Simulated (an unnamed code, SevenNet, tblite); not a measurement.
Enthalpy of formation of zinc-blende AlAs: levels of theory against measurement

Reference value: -0.61 eV/atom (measured, 298 K, not corrected to a static lattice; as tabulated in Zhang et al. (2018), doi:10.1038/s41524-018-0065-z).

Question: What do GFN1-xTB, SevenNet-0, SevenNet-l3i5, LDA, PBE, PBEsol, PBE-D3(BJ), PBE-D4, rVV10, HSE06 give, and how far is each from the reference?

Answer: 
```csv
level (code),value (eV/atom),difference (eV/atom)
GFN1-xTB (tblite),-1.099 ± 0.02,-0.489
SevenNet-0,-0.497,+0.113
SevenNet-l3i5,-0.507,+0.103
LDA (unnamed code),-0.470,+0.140
PBE (unnamed code),-0.488,+0.122
PBEsol (unnamed code),-0.435,+0.175
PBE-D3(BJ) (unnamed code),-0.418,+0.192
PBE-D4 (unnamed code),-0.419,+0.191
rVV10 (unnamed code),-0.497,+0.113
HSE06 (unnamed code),-0.610,0.000
```

Once the reference is moved by up to 0.030 eV/atom (a margin picked here for doubts on the reference and the settings, and for temperature and zero-point motion) and values within 0.010 eV/atom count as equal, the nearest is HSE06 (0.000 eV/atom). Farthest off among them: GFN1-xTB (-0.489 eV/atom).

The measured value isn't corrected to a static lattice, so vibrations enter the comparison.  A ± on a computed value is a rough bar: the spread of its extrapolation, a floor set from checks against published values, or a statistical error. GFN1-xTB: the method was fitted mainly to molecules. GFN1-xTB: the run uses a supercell at the zone centre in place of a k mesh. HSE06: exact exchange on metals is sensitive to the k mesh and can open a false gap. AlAs is taken at each level's own relaxed cell; for HSE06 the elements' energies come from single-point runs. The unnamed code's density-functional and Hartree–Fock values are scalar-relativistic unless marked +SOC, with PAW data made under PBE.

Machine-learned potentials (SevenNet-0, SevenNet-l3i5) are trained on DFT data: a solid inside that data is no test of them.

Differences are worked out from the printed values.

The unnamed code is a program for electronic structure.
